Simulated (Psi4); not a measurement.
# B3LYP/6-31G(d) (Cartesian functions) run of PH3 (phosphine)

What is the vertical singlet–triplet gap of PH3 (phosphine) at B3LYP/6-31G* (Cartesian functions)? 

Program for the calculation: Psi4 1.11.

**Measured values to compare with.**

From NIST CCCBDB, for the gas: dipole moment 0.58 D.

How close the calculation comes is told below.

### 1 The system as given

PH3: 4 atoms, total charge 0, spin state singlet. SMILES: `P`. The coordinates come from a PBE0-D4/def2-TZVP relaxation.

Bond lengths: P1–H2 1.420 Å, P1–H3 1.420 Å, P1–H4 1.420 Å. Angles: H2–P1–H3 93.1°, H2–P1–H4 93.1°, H3–P1–H4 93.1°.

### 2 Energy and gradient at B3LYP/6-31G(d) (Cartesian functions)

run.py reads:

```python
import numpy as np
from ase.calculators.psi4 import Psi4
from ase import Atoms

atoms = Atoms(['P', 'H', 'H', 'H'], positions=[
    [0.346000, -0.326500, -0.332800],
    [0.630900, -0.034000, 1.027000],
    [-1.005500, -0.663000, -0.057200],
    [0.028700, 1.023500, -0.636900],
])
calc = Psi4(atoms=atoms, method='b3lyp', basis='6-31G*', memory='1600MB', num_threads=1, charge=0, multiplicity=1, label='psi4-calc')
calc.psi4.set_options({'puream': False, 'e_convergence': 1e-09, 'd_convergence': 1e-08, 'scf_type': 'pk', 'dft_radial_points': 99, 'dft_spherical_points': 590})
atoms.calc = calc

forces = atoms.get_forces()
print(f'energy: {atoms.get_potential_energy():.6f} eV')
print('forces / eV A^-1')
print(np.round(forces, 5))
```

Command:

```
$ python run.py
```

psi4-calc.dat:

```text
[...]
  Running in c1 symmetry.
[...]
  Nuclear repulsion =   17.542621841641523
[...]
  Multiplicity = 1
[...]
  Nalpha       = 9
  Nbeta        = 9
[...]
    Number of basis functions: 25
[...]
   @RKS iter   1:  -343.10175327576997   -2.28458e-01   9.17536e-03 DIIS/ADIIS
[...]
   @RKS iter   8:  -343.14024885126349   -3.97904e-13   5.39629e-09 DIIS
[...]
    Orbital Energies [Eh]
    ---------------------
    Doubly Occupied:
       1A    -77.078787     2A     -6.554564     3A     -4.716263
       4A     -4.716263     5A     -4.711953     6A     -0.649588
       7A     -0.388145     8A     -0.388110     9A     -0.276156
[...]
  @RKS Final Energy:  -343.14024885126349
   => Energetics <=
    Nuclear Repulsion Energy =             17.5426218416415232
    One-Electron Energy =                -508.4408934824806465
    Two-Electron Energy =                 167.3689186011278309
    DFT Exchange-Correlation Energy =     -19.6108958115521403
    Empirical Dispersion Energy =           0.0000000000000000
    VV10 Nonlocal Energy =                  0.0000000000000000
    Total Energy =                       -343.1402488512634363
[...]
 Multipole Moments:
 ------------------------------------------------------------------------------------
     Multipole            Electronic (a.u.)      Nuclear  (a.u.)        Total (a.u.)
 ------------------------------------------------------------------------------------
 L = 1.  Multiply by 2.5417464519 to convert [e a0] to [Debye]
 Dipole X            :          0.9934582           -1.2197313           -0.2262731
 Dipole Y            :         -0.9374973            1.1510724            0.2135751
 Dipole Z            :         -0.9557844            1.1733711            0.2175867
 Magnitude           :                                                    0.3796812
[...]
  -Total Gradient:
     Atom            X                  Y                   Z
    ------   -----------------  -----------------  -----------------
       1       -0.001241277890     0.001183357921     0.001169319133
       2       -0.000786833987    -0.000162876973    -0.001849897705
       3        0.001835960871     0.000837125797    -0.000116193183
       4        0.000192198017    -0.001857551228     0.000797189655
[...]
```

On the terminal:

```text
energy: -9337.321772 eV
forces / eV A^-1
[[ 0.06383 -0.06085 -0.06013]
 [ 0.04046  0.00838  0.09513]
 [-0.09441 -0.04305  0.00597]
 [-0.00988  0.09552 -0.04099]]
```

Run time: 3.3 s. Hardware: 1 thread of Intel Xeon 6975P-C (Granite Rapids), shared host; peak memory 0.39 GiB.

### 3 The triplet at the same level

job.json reads:

```json
{
 "schema_name": "qcschema_input",
 "schema_version": 1,
 "molecule": {
  "schema_name": "qcschema_molecule",
  "schema_version": 2,
  "symbols": ["P", "H", "H", "H"],
  "geometry": [0.65384524, -0.61699558, -0.62890085, 1.19222821, -0.06425069, 1.94074873, -1.90011962, -1.25288842, -0.10809233, 0.05423514, 1.93413469, -1.20356657],
  "molecular_charge": 0,
  "molecular_multiplicity": 3,
  "fix_symmetry": "c1",
  "fix_com": true,
  "fix_orientation": true
 },
 "driver": "gradient",
 "model": {
  "method": "b3lyp",
  "basis": "6-31G*"
 },
 "keywords": {
  "reference": "uks",
  "puream": false,
  "e_convergence": 1e-09,
  "d_convergence": 1e-08,
  "scf_type": "pk",
  "dft_radial_points": 99,
  "dft_spherical_points": 590,
  "maxiter": 200,
  "scf_properties": ["MULLIKEN_CHARGES", "LOWDIN_CHARGES", "WIBERG_LOWDIN_INDICES"]
 }
}
```

Command:

```
$ psi4 --qcschema job.json -n 1 --memory 1600MB
```

stdout:

```text
[...]
  Running in c1 symmetry.
[...]
  Nuclear repulsion =   17.542621848700300
[...]
  Multiplicity = 3
[...]
  Nalpha       = 10
  Nbeta        = 8
[...]
    Number of basis functions: 25
[...]
   @UKS iter   1:  -342.88851850646296   -1.52232e-02   7.26435e-03 ADIIS/DIIS
[...]
   @UKS iter  23:  -342.91368553673232   -3.12639e-12   5.99444e-09 DIIS
[...]
   @S^2 Observed:                2.003539309E+00
[...]
  @UKS Final Energy:  -342.91368553673232
   => Energetics <=
    Nuclear Repulsion Energy =             17.5426218487002998
    One-Electron Energy =                -507.5447608948230709
    Two-Electron Energy =                 166.6944514788701497
    DFT Exchange-Correlation Energy =     -19.6059979694796915
    Empirical Dispersion Energy =           0.0000000000000000
    VV10 Nonlocal Energy =                  0.0000000000000000
    Total Energy =                       -342.9136855367323165
[...]
 Multipole Moments:
 ------------------------------------------------------------------------------------
     Multipole            Electronic (a.u.)      Nuclear  (a.u.)        Total (a.u.)
 ------------------------------------------------------------------------------------
 L = 1.  Multiply by 2.5417464519 to convert [e a0] to [Debye]
 Dipole X            :         -9.1847790            9.1540223           -0.0307567
 Dipole Y            :          8.6821606           -8.6379381            0.0442224
 Dipole Z            :          8.8250942           -8.8044229            0.0206713
 Magnitude           :                                                    0.0576966
[...]
  Mulliken Charges: (a.u.)
   Center  Symbol    Alpha    Beta     Spin     Total
       1     P     8.25931  6.75571  1.50360 -0.01502
       2     H     0.64545  0.38422  0.26123 -0.02966
       3     H     0.64381  0.38508  0.25872 -0.02889
       4     H     0.45144  0.47499 -0.02356  0.07357
   Total alpha = 10.00000, Total beta =  8.00000, Total charge =  0.00000
  Lowdin Charges: (a.u.)
   Center  Symbol    Alpha    Beta     Spin     Total
       1     P     8.20848  6.72934  1.47913  0.06218
       2     H     0.66761  0.40301  0.26459 -0.07062
[...]
  -Total Gradient:
     Atom            X                  Y                   Z
    ------   -----------------  -----------------  -----------------
       1       -0.009796710408    -0.037132495588     0.037079758668
       2       -0.008221422970     0.008734301958    -0.041043047503
       3        0.031789344969     0.024338173109    -0.014232890973
       4       -0.013771181156     0.004060068837     0.018196744870
[...]
```

The result, in JSON:

```text
{
 "driver": "gradient",
 "model": {
  "method": "b3lyp",
  "basis": "6-31G*"
 },
 "success": true,
 "return_result": [-0.009796710407648901, -0.03713249558807846, 0.03707975866792786, -0.008221422970340363, 0.0087343019580216, -0.0410430475032101, 0.03178934496937512, 0.024338173108617647, -0.014232890973094724, -0.013771181155869533, 0.004060068837244746, 0.0181967448703235],
 "properties": {
  "calcinfo_nbasis": 25,
  "calcinfo_nmo": 25,
  "calcinfo_nalpha": 10,
  "calcinfo_nbeta": 8,
  "calcinfo_natom": 4,
  "nuclear_repulsion_energy": 17.5426218487003,
  "return_energy": -342.9136855367323,
  "return_gradient": [-0.009796710407648901, -0.03713249558807846, 0.03707975866792786, -0.008221422970340363, 0.0087343019580216, -0.0410430475032101, 0.03178934496937512, 0.024338173108617647, -0.014232890973094724, -0.013771181155869533, 0.004060068837244746, 0.0181967448703235],
  "scf_one_electron_energy": -507.54476089482307,
  "scf_two_electron_energy": 166.69445147887015,
  "scf_xc_energy": -19.60599796947969,
  "scf_dipole_moment": [-0.030756699176402336, 0.04422243767465517, 0.020671325438359034],
  "scf_total_energy": -342.9136855367323,
  "scf_total_gradient": [-0.009796710407648901, -0.03713249558807846, 0.03707975866792786, -0.008221422970340363, 0.0087343019580216, -0.0410430475032101, 0.03178934496937512, 0.024338173108617647, -0.014232890973094724, -0.013771181155869533, 0.004060068837244746, 0.0181967448703235],
  "scf_iterations": 23
 }
}
```

Run time: 8.1 s. Hardware: 1 thread of Intel Xeon 6975P-C (Granite Rapids), shared host; peak memory 0.38 GiB.

### 4 Outcome

At B3LYP/6-31G* (Cartesian functions):

```
                                        quantity          value
                           singlet: total energy  -343.14025 Eh
                          singlet: dipole moment         0.97 D
                            singlet: HOMO energy       -7.51 eV
                            singlet: LUMO energy        0.89 eV
                          singlet: HOMO–LUMO gap        8.40 eV
               singlet: largest force on an atom     0.107 eV/Å
                           triplet: total energy  -342.91369 Eh
                          triplet: dipole moment         0.15 D
     triplet: HOMO energy (highest over α and β)       -1.70 eV
                                   triplet: ⟨S²⟩          2.004
               triplet: largest force on an atom     2.745 eV/Å
vertical energy of the triplet above the singlet       6.165 eV
```

What this shows: At this shape the triplet lies 6.17 eV (142 kcal/mol) above the singlet. At B3LYP/6-31G*: Experiment gives 0.58 D for the dipole moment (NIST CCCBDB), so the computed value is 0.39 D (66 %) too high.
